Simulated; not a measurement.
# PH2+ (singlet): correlated methods under varied settings

Aim: run PH2+ (singlet) at one geometry under a spread of methods and options, and see what each costs and gives.

Computed with an electronic-structure code, Gaussian basis. Level: the settings change from run to run.

15 further runs of the same task are left out: 6 that didn't finish, 9 set aside as unsound or not needed. Runs told in other sessions of the task aren't counted.

### Step 1. What is computed

The geometry is a PBE0/def2-TZVP stationary point (not a proven minimum) of the parent state, kept for this charge and spin.

3 atoms, charge 1, spin multiplicity 1.

Atoms are counted from 1 here; the program's logs count them from 0.

Bond lengths: P1–H2 1.416 Å, P1–H3 1.416 Å. Angles: H2–P1–H3 122.2°.

### Step 2. CCSD(T)/STO-3G

The input, in.yaml:

```yaml
crystal:
  periodic: [false, false, false]
  atoms:
    - {symbol: P, position_ang: [0.000000, -0.041813, 0.000000]}
    - {symbol: H, position_ang: [0.000000, 0.642452, -1.239718]}
    - {symbol: H, position_ang: [0.000000, 0.642452, 1.239718]}
basis:
  gaussian: {orbitals: STO-3G}
total_charge: 1
magnetization: {spin_polarized: true, initial_magnetization: 0}
hamiltonian: {xc: {name: PBE}}
correlation: {method: ccsd_t, electrons: outside_noble_gas}
```

The run is started by

```
$ dft run in.yaml --threads 1 --pin off --events-out ev --progress --plain --max-ram 2393MiB
```

The log of the run, shortened:

```text
Functional definition: PBE
  name "PBE"
  cite "Perdew, Burke & Ernzerhof, Phys. Rev. Lett. 77, 3865 (1996) doi:10.1103/PhysRevLett.77.3865"
  parent pbe
[...]
115 factors; integrals over basis functions are off by at most 2.0e-5 eV
[...]
mean field -9201.16320380 eV, -338.1365109674 hartree, gradient 1.3e-6 eV, S^2 0.614650; 7 other end points of the search recorded, 0 dependent functions left out
5 core orbitals not correlated: weight in the atoms' cores, before any rotation towards them, 0.999 or more for the frozen orbitals, at most 0.000 for the correlated occupied ones
reference -9190.89206818 eV, -337.7590536950 hartree; 3, 3 occupied and 3, 3 virtual orbitals, 115 factors
second order -0.75753960 eV of doubles, -0.05035029 eV of singles
cycle   1  -1.07544720 eV  change   -2.7e-1 eV  update   4.6e-2
[...]
cycle  17  -1.34351820 eV  change   -1.3e-7 eV  update   3.0e-7
perturbative correction -0.14569244 eV, -0.0053540985 hartree
WARN: the results are in doubt because among natural orbitals full CI differs from the method by +0.288 eV
Total energy: -9192.38127882 eV, -337.8137811767 hartree
In doubt: among natural orbitals full CI differs from the method by +0.288 eV
```

Wall time 1.3 s (1 thread of Arm Neoverse V1, shared host).

From the report: ⟨S²⟩ of the determinant 0.615 (pure singlet: 0.00); correlation -1.4892 eV; T1 0.204; largest double amplitude 0.83. The determinant of CCSD(T) (⟨S²⟩ 0.61) is far from a pure spin state, so its energy mixes those of several spin states; high orders of coupled cluster remove much of that, low ones don't. The orbitals are Kohn-Sham ones, so correlation energy and T1 don't compare with those on Hartree-Fock orbitals. Mind the lines of doubt at the end of the log.

### Step 3. BCCD/6-31G

The input, in.yaml:

```yaml
crystal:
  periodic: [false, false, false]
  atoms:
    - {symbol: P, position_ang: [0.000000, -0.041813, 0.000000]}
    - {symbol: H, position_ang: [0.000000, 0.642452, -1.239718]}
    - {symbol: H, position_ang: [0.000000, 0.642452, 1.239718]}
basis:
  gaussian: {orbitals: 6-31G}
total_charge: 1
magnetization: {spin_polarized: false}
hamiltonian: {xc: {name: PBE}}
correlation: {method: bccd, electrons: outside_noble_gas}
scf: {omitted_lower_state_checks: [cluster_reference]}
output: {forces: true}
```

Launched as before.

The log of the run, shortened:

```text
Functional definition: PBE
  name "PBE"
  cite "Perdew, Burke & Ernzerhof, Phys. Rev. Lett. 77, 3865 (1996) doi:10.1103/PhysRevLett.77.3865"
  parent pbe
[...]
204 factors; integrals over basis functions are off by at most 2.5e-4 eV
[...]
mean field -9303.55858315 eV, -341.8994717524 hartree, gradient 1.3e-6 eV, S^2 0.000000; 0 other end points of the search recorded, 0 dependent functions left out; unrestricted orbitals would lower it
5 core orbitals not correlated: weight in the atoms' cores, before any rotation towards them, 1.000 or more for the frozen orbitals, at most 0.000 for the correlated occupied ones
reference -9291.01106674 eV, -341.4383590292 hartree; 3, 3 occupied and 9, 9 virtual orbitals, 204 factors
second order -1.29177805 eV of doubles, -0.08970465 eV of singles
cycle   1  -1.71319428 eV  change   -3.3e-1 eV  update   5.3e-2
[...]
cycle  10  -1.91808145 eV  change    6.8e-7 eV  update   1.3e-6
[...]
Total energy: -9292.92914819 eV, -341.5088472224 hartree
Atom 0 at     0.000000    -0.041813     0.000000 Å, force    -0.000000    -3.268178     0.000000 eV/Å
Atom 1 at     0.000000     0.642452    -1.239718 Å, force     0.000000     1.634089    -0.133262 eV/Å
Atom 2 at     0.000000     0.642452     1.239718 Å, force     0.000000     1.634089     0.133262 eV/Å
Dipole moment:     0.000000     0.351180    -0.000000 e Å
Checks for a lower state left out: cluster_reference
```

It took 0.61 s on 1 thread of Arm Neoverse V1, shared host.

From the report: correlation -1.9181 eV; largest double amplitude 0.14.

### Step 4. BCCD on RHF/def2-SVPD

The input, in.yaml:

```yaml
crystal:
  periodic: [false, false, false]
  atoms:
    - {symbol: P, position_ang: [0.000000, -0.041813, 0.000000]}
    - {symbol: H, position_ang: [0.000000, 0.642452, -1.239718]}
    - {symbol: H, position_ang: [0.000000, 0.642452, 1.239718]}
basis:
  gaussian: {orbitals: def2-SVPD}
total_charge: 1
magnetization: {spin_polarized: false}
correlation: {method: bccd, electrons: all}
scf: {lower_state_search: light}
output: {forces: true}
```

Same command.

The log of the run, shortened:

```text
Functional definition: HF
  name "HF"
  cite "Fock, Z. Phys. 61, 126 (1930) doi:10.1007/BF01340294"
  parent pbe
[...]
377 factors; integrals over basis functions are off by at most 7.4e-4 eV
[...]
mean field -9290.03213045 eV, -341.4023837840 hartree, gradient 1.9e-6 eV, S^2 0.000000; 0 other end points of the search recorded, 0 dependent functions left out; unrestricted orbitals would lower it
reference -9290.03213045 eV, -341.4023837840 hartree; 8, 8 occupied and 32, 32 virtual orbitals, 377 factors
second order -3.00223947 eV of doubles, -0.00000000 eV of singles
cycle   1  -3.54459078 eV  change   -5.4e-1 eV  update   6.1e-2
[...]
cycle  11  -3.80623988 eV  change   -6.2e-8 eV  update   1.8e-6
[...]
Total energy: -9293.83837033 eV, -341.5422605198 hartree
Atom 0 at     0.000000    -0.041813     0.000000 Å, force    -0.000000    -2.971019    -0.000000 eV/Å
Atom 1 at     0.000000     0.642452    -1.239718 Å, force     0.000000     1.485510     0.521651 eV/Å
Atom 2 at     0.000000     0.642452     1.239718 Å, force    -0.000000     1.485510    -0.521651 eV/Å
Dipole moment:     0.000000     0.226709    -0.000000 e Å
```

Wall time 2 s (1 thread of Arm Neoverse V1, shared host).

From the report: correlation -3.8062 eV; largest double amplitude 0.13.

### Step 5. CISD/cc-pVTZ

The input, in.yaml:

```yaml
crystal:
  periodic: [false, false, false]
  atoms:
    - {symbol: P, position_ang: [0.000000, -0.041813, 0.000000]}
    - {symbol: H, position_ang: [0.000000, 0.642452, -1.239718]}
    - {symbol: H, position_ang: [0.000000, 0.642452, 1.239718]}
basis:
  gaussian: {orbitals: cc-pVTZ}
total_charge: 1
correlation: {active_space: {ras: {orbitals: [3, 0, 54], electrons: 6, max_holes: 2, max_particles: 2}, fixed_orbitals: true}}
scf: {lower_state_search: off}
```

The command is unchanged.

The log of the run:

```text
Functional definition: HF
  name "HF"
  cite "Fock, Z. Phys. 61, 126 (1930) doi:10.1007/BF01340294"
  parent pbe
  exchange = exact_x
  correlation = 0
these checks for a lower state are left out or cut short: stability, starts, cluster_reference, orbital_swaps, neighbouring_geometries, increment
340 factors; integrals over basis functions are off by at most 9.3e-4 eV
mean field evaluation 1: about -9292.9758 eV, gradient 8.6e0 eV
mean field evaluation 2: about -9292.9756 eV, gradient 8.6e0 eV
mean field evaluation 4: about -9293.2964 eV, gradient 5.4e-1 eV
mean field evaluation 8: about -9293.2987 eV, gradient 5.6e-4 eV
mean field -9293.29865168 eV, -341.5224262252 hartree, gradient 5.6e-6 eV, S^2 0.000000; 0 other end points of the search recorded, 0 dependent functions left out
reference -9293.29865168 eV, -341.5224262252 hartree; 8, 8 occupied and 54, 54 virtual orbitals, 340 factors
state -9297.22011115 eV, -341.6665372025 hartree
Total energy: -9297.22011115 eV, -341.6665372025 hartree
Checks for a lower state left out: stability, starts, cluster_reference, orbital_swaps, neighbouring_geometries, increment
```

It took 1.8 s on 1 thread of Arm Neoverse V1, shared host.

From the report: 9,779 determinants.

### Step 6. MRCISD+Q(2,7)/6-31G

The input, in.yaml:

```yaml
crystal:
  periodic: [false, false, false]
  atoms:
    - {symbol: P, position_ang: [0.000000, -0.041813, 0.000000]}
    - {symbol: H, position_ang: [0.000000, 0.642452, -1.239718]}
    - {symbol: H, position_ang: [0.000000, 0.642452, 1.239718]}
basis:
  gaussian: {orbitals: 6-31G}
total_charge: 1
correlation: {method: fic_mrcisd_q, electrons: valence, active_space: {window: {electrons: 2, orbitals: 7}, states: [{multiplicity: 1, weights: [0.5, 1, 1]}, {multiplicity: 3, weights: [1]}], root: 2}}
```

The command is unchanged.

The log of the run, shortened:

```text
Functional definition: HF
  name "HF"
  cite "Fock, Z. Phys. 61, 126 (1930) doi:10.1007/BF01340294"
  parent pbe
[...]
332 factors; integrals over basis functions are off by at most 4.0e-8 eV
[...]
mean field -9291.18400831 eV, -341.4447145146 hartree, gradient 2.9e-6 eV, S^2 0.000000; 0 other end points of the search recorded, 0 dependent functions left out; unrestricted orbitals would lower it
reference -9291.18400831 eV, -341.4447145146 hartree; 8, 8 occupied and 9, 9 virtual orbitals, 332 factors
state -9291.51843496 eV, -341.4570044675 hartree
state -9290.14629446 eV, -341.4065792341 hartree
state -9287.65845849 eV, -341.3151529483 hartree
contracted CI cycle   1: correlation 0.00000000 eV, 0.0000000000 hartree, residual 7.93e0 eV
contracted CI cycle   2: correlation -1.34795871 eV, -0.0495365690 hartree, residual 1.88e0 eV
[...]
state -9287.65845849 eV, -341.3151529483 hartree; corrected -9289.41132079 eV, -341.3795694500 hartree
state -9291.83958084 eV, -341.4688063609 hartree
contracted CI cycle   1: correlation 0.00000000 eV, 0.0000000000 hartree, residual 7.81e0 eV
contracted CI cycle   2: correlation -1.37220173 eV, -0.0504274835 hartree, residual 1.92e0 eV
contracted CI cycle   3: correlation -1.46919376 eV, -0.0539918747 hartree, residual 5.54e-1 eV
contracted CI cycle   4: correlation -1.47594567 eV, -0.0542400031 hartree, residual 1.52e-1 eV
contracted CI cycle   5: correlation -1.47638601 eV, -0.0542561851 hartree, residual 3.74e-2 eV
contracted CI cycle   6: correlation -1.47641866 eV, -0.0542573850 hartree, residual 9.81e-3 eV
contracted CI cycle   7: correlation -1.47642114 eV, -0.0542574762 hartree, residual 2.68e-3 eV
contracted CI cycle   8: correlation -1.47642133 eV, -0.0542574832 hartree, residual 1.01e-3 eV
state -9291.83958084 eV, -341.4688063609 hartree; corrected -9293.38364619 eV, -341.5255497158 hartree
Total energy: -9289.41132079 eV, -341.3795694500 hartree
```

Wall time 2.8 s (1 thread of Arm Neoverse V1, shared host).

From the report: 21 determinants; active occupations (of the averaged states) 1.13, 0.87, 0.00, 0.00, 0.00, 0.00, 0.00.

### Step 7. NEVPT4(SD)(4,6)/6-31G*

The input, in.yaml:

```yaml
crystal:
  periodic: [false, false, false]
  atoms:
    - {symbol: P, position_ang: [0.000000, -0.041813, 0.000000]}
    - {symbol: H, position_ang: [0.000000, 0.642452, -1.239718]}
    - {symbol: H, position_ang: [0.000000, 0.642452, 1.239718]}
basis:
  gaussian: {orbitals: "6-31G*"}
total_charge: 1
correlation: {method: fic_nevpt4_sd, electrons: outside_noble_gas, active_space: {window: {electrons: 4, orbitals: 6}, states: [{multiplicity: 1, weights: [1, 1, 0.5, 0.5]}, {multiplicity: 3, weights: [1]}], root: 0}}
```

Same command.

The log of the run, shortened:

```text
Functional definition: HF
  name "HF"
  cite "Fock, Z. Phys. 61, 126 (1930) doi:10.1007/BF01340294"
  parent pbe
[...]
382 factors; integrals over basis functions are off by at most 5.7e-8 eV
[...]
mean field -9292.24619197 eV, -341.4837490441 hartree, gradient 1.3e-6 eV, S^2 0.000000; 0 other end points of the search recorded, 0 dependent functions left out; unrestricted orbitals would lower it
reference -9292.24619197 eV, -341.4837490441 hartree; 8, 8 occupied and 15, 15 virtual orbitals, 382 factors
state -9293.27909140 eV, -341.5217073981 hartree
state -9291.52567866 eV, -341.4572706683 hartree
state -9288.71303517 eV, -341.3539079266 hartree
state -9286.33279996 eV, -341.2664358962 hartree
state -9293.27909140 eV, -341.5217073981 hartree; corrected -9295.22961786 eV, -341.5933879235 hartree
state -9291.52567866 eV, -341.4572706683 hartree; corrected -9293.77919109 eV, -341.5400857226 hartree
state -9288.71303517 eV, -341.3539079266 hartree; corrected -9291.25119718 eV, -341.4471836599 hartree
state -9286.33279996 eV, -341.2664358962 hartree; corrected -9289.40254622 eV, -341.3792469905 hartree
state -9293.17546802 eV, -341.5178993090 hartree
state -9293.17546802 eV, -341.5178993090 hartree; corrected -9295.21052599 eV, -341.5926863101 hartree
Total energy: -9295.22961786 eV, -341.5933879235 hartree
```

Run time: 2.4 s. Hardware: 1 thread of Arm Neoverse V1, shared host.

From the report: 125 determinants; active occupations (of the averaged states) 1.84, 1.23, 0.88, 0.02, 0.01, 0.01.

### Step 8. CCSDT on UHF/6-31G*

The input, in.yaml:

```yaml
crystal:
  periodic: [false, false, false]
  atoms:
    - {symbol: P, position_ang: [0.000000, -0.041813, 0.000000]}
    - {symbol: H, position_ang: [0.000000, 0.642452, -1.239718]}
    - {symbol: H, position_ang: [0.000000, 0.642452, 1.239718]}
basis:
  gaussian: {orbitals: "6-31G*"}
total_charge: 1
magnetization: {spin_polarized: true, initial_magnetization: 0}
correlation: {method: ccsdt, electrons: valence}
scf: {lower_state_search: full}
```

The command is unchanged.

The log of the run, shortened:

```text
Functional definition: HF
  name "HF"
  cite "Fock, Z. Phys. 61, 126 (1930) doi:10.1007/BF01340294"
  parent pbe
[...]
382 factors; integrals over basis functions are off by at most 5.7e-8 eV
[...]
mean field -9292.69845185 eV, -341.5003692884 hartree, gradient 1.9e-6 eV, S^2 0.720103; 10 other end points of the search recorded, 0 dependent functions left out
determinant -9292.69845185 eV, -341.5003692884 hartree, with singles and doubles -9295.19921249 eV, -341.5922705467 hartree
determinant -9292.01491945 eV, -341.4752499357 hartree, with singles and doubles -9294.73832411 eV, -341.5753332110 hartree
determinant -9292.69845185 eV, -341.5003692884 hartree, with singles and doubles -9295.20937451 eV, -341.5926439940 hartree
determinant -9292.01491945 eV, -341.4752499357 hartree, with singles and doubles -9294.75870564 eV, -341.5760822185 hartree
determinant -9292.24619197 eV, -341.4837490441 hartree, with singles and doubles -9295.19615226 eV, -341.5921580854 hartree
determinant -9292.24619197 eV, -341.4837490441 hartree, with singles and doubles -9295.19689622 eV, -341.5921854252 hartree
5 core orbitals not correlated: weight in the atoms' cores, before any rotation towards them, 1.000 or more for the frozen orbitals, at most 0.000 for the correlated occupied ones
reference -9292.69845185 eV, -341.5003692884 hartree; 3, 3 occupied and 15, 15 virtual orbitals, 382 factors
second order -1.85814981 eV of doubles, -0.00000000 eV of singles
cycle   1  -2.27982713 eV  change   -4.2e-1 eV  update   5.4e-2
[...]
cycle  28  -2.57834672 eV  change    2.0e-7 eV  update   1.6e-7
Total energy: -9295.27679857 eV, -341.5951217826 hartree
```

Wall time 2.4 s (1 thread of Arm Neoverse V1, shared host).

From the report: ⟨S²⟩ of the determinant 0.720 (pure singlet: 0.00); correlation -2.5783 eV; T1 0.096; largest double amplitude 0.12. The determinant of CCSDT (⟨S²⟩ 0.72) is far from a pure spin state, so its energy mixes those of several spin states; high orders of coupled cluster remove much of that, low ones don't.

### Step 9. CCSD/aug-cc-pVDZ

Edit in.yaml of step 8 so:

```diff
@@ -7,6 +7,6 @@
 basis:
-  gaussian: {orbitals: "6-31G*"}
+  gaussian: {orbitals: aug-cc-pVDZ}
 total_charge: 1
 magnetization: {spin_polarized: true, initial_magnetization: 0}
-correlation: {method: ccsdt, electrons: valence}
-scf: {lower_state_search: full}
+hamiltonian: {xc: {name: r2SCAN}}
+correlation: {method: ccsd, electrons: all}
```

The command is unchanged.

The log of the run, shortened:

```text
Functional definition: r2SCAN
  name "r2SCAN"
  cite "Furness, Kaplan, Ning, Perdew & Sun, J. Phys. Chem. Lett. 11, 8208 (2020) doi:10.1021/acs.jpclett.0c02405"
  cite "Furness, Kaplan, Ning, Perdew & Sun, J. Phys. Chem. Lett. 11, 9248 (2020) doi:10.1021/acs.jpclett.0c03077"
  parent r2scan
[...]
446 factors; integrals over basis functions are off by at most 1.1e-3 eV
[...]
mean field -9308.83237661 eV, -342.0932800872 hartree, gradient 4.1e-6 eV, S^2 0.722302; 7 other end points of the search recorded, 0 dependent functions left out
reference -9293.24646099 eV, -341.5205082527 hartree; 8, 8 occupied and 37, 37 virtual orbitals, 446 factors
second order -2.63705844 eV of doubles, -0.12632316 eV of singles
cycle   1  -3.19560675 eV  change   -4.3e-1 eV  update   5.0e-2
[...]
cycle  14  -3.41897552 eV  change   -9.3e-6 eV  update   1.1e-5
Total energy: -9296.66543651 eV, -341.6461532857 hartree
```

Run time: 7.5 s. Hardware: 1 thread of Arm Neoverse V1, shared host.

From the report: ⟨S²⟩ of the determinant 0.722 (pure singlet: 0.00); correlation -3.4190 eV; T1 0.046; largest double amplitude 0.05. The determinant of CCSD (⟨S²⟩ 0.72) is far from a pure spin state, so its energy mixes those of several spin states; that is harmless only where they are near-degenerate. The orbitals are Kohn-Sham ones, so correlation energy and T1 don't compare with those on Hartree-Fock orbitals.

### Step 10. HF/6-31++G**

The input, in.yaml:

```yaml
crystal:
  periodic: [false, false, false]
  atoms:
    - {symbol: P, position_ang: [0.000000, -0.041813, 0.000000]}
    - {symbol: H, position_ang: [0.000000, 0.642452, -1.239718]}
    - {symbol: H, position_ang: [0.000000, 0.642452, 1.239718]}
basis:
  gaussian: {orbitals: "6-31++G**", fitting: {mean_field: def2-universal-jkfit}, point_charges: [{charge: -0.50, position_ang: [3.133, 0.497, -0.812]}]}
total_charge: 1
magnetization: {spin_polarized: true, initial_magnetization: 0}
hamiltonian: {xc: hf}
scf: {lower_state_search: off}
output: {orbitals: {seedname: orbitals}}
```

Same command.

The log of the run:

```text
Functional definition: HF
  name "HF"
  cite "Fock, Z. Phys. 61, 126 (1930) doi:10.1007/BF01340294"
  parent pbe
  exchange = exact_x
  correlation = 0
these checks for a lower state are left out or cut short: stability, starts, cluster_reference, orbital_swaps, neighbouring_geometries, increment
164 factors; integrals over basis functions are off by at most 3.5e-1 eV
mean field evaluation 1: about -9294.4656 eV, gradient 5.5e0 eV
mean field evaluation 2: about -9294.7264 eV, gradient 1.4e0 eV
mean field evaluation 4: about -9294.7499 eV, gradient 1.0e-3 eV
mean field -9294.74985567 eV, -341.5757569881 hartree, gradient 6.9e-7 eV, S^2 0.000000; 0 other end points of the search recorded, 0 dependent functions left out
reference -9294.74985567 eV, -341.5757569881 hartree; 8, 8 occupied and 27, 27 virtual orbitals, 164 factors
Total energy: -9294.74985567 eV, -341.5757569881 hartree
Checks for a lower state left out: stability, starts, cluster_reference, orbital_swaps, neighbouring_geometries, increment
```

Run time: 0.09 s. Hardware: 1 thread of Arm Neoverse V1, shared host.

From the report: ⟨S²⟩ of the determinant 0.000 (pure singlet: 0.00).

### Step 11. All runs side by side

Where basis and cores are those of an earlier RCCSDT(Q)/cc-pVTZ run (-9297.5533 eV), and the records show the same count of frozen orbitals and kind of state, the miss against it is given; a blank cell means that this couldn't be shown. † marks a result that the program doubts.

```csv
level,correlated,functions,energy (eV),from RCCSDT(Q) (meV),time
CCSD(T)/STO-3G (on PBE orbitals) †,outside noble gas,11,-9192.3813,,1.3 s
BCCD/6-31G (on PBE orbitals),outside noble gas,17,-9292.9291,,0.61 s
BCCD on RHF/def2-SVPD,all,40,-9293.8384,,2 s
CISD/cc-pVTZ,outside noble gas,62,-9297.2201,333.2,1.8 s
"MRCISD+Q(2,7)/6-31G (excited root 2 of an average)",valence,17,-9289.4113,,2.8 s
"NEVPT4(SD)(4,6)/6-31G* (lowest root of an average)",outside noble gas,23,-9295.2296,,2.4 s
CCSDT on UHF/6-31G*,valence,23,-9295.2768,,2.4 s
CCSD/aug-cc-pVDZ (on r2SCAN orbitals),all,45,-9296.6654,,7.5 s
HF/6-31++G** (beside a point charge),,35,-9294.7499,,0.09 s
```

### Step 12. Results

| quantity | value |
| --- | --- |
| runs | 9 |
| quickest | HF/6-31++G** (beside a point charge), 0.09 s |
| slowest | CCSD/aug-cc-pVDZ (on r2SCAN orbitals), 7.5 s |

**Reading.** Total energies in different bases, with other cores or another treatment of relativity can't be set against each other. CCSD/aug-cc-pVDZ (on r2SCAN orbitals) took 84 times as long as HF/6-31++G** (beside a point charge); the jobs differ in more than the method.
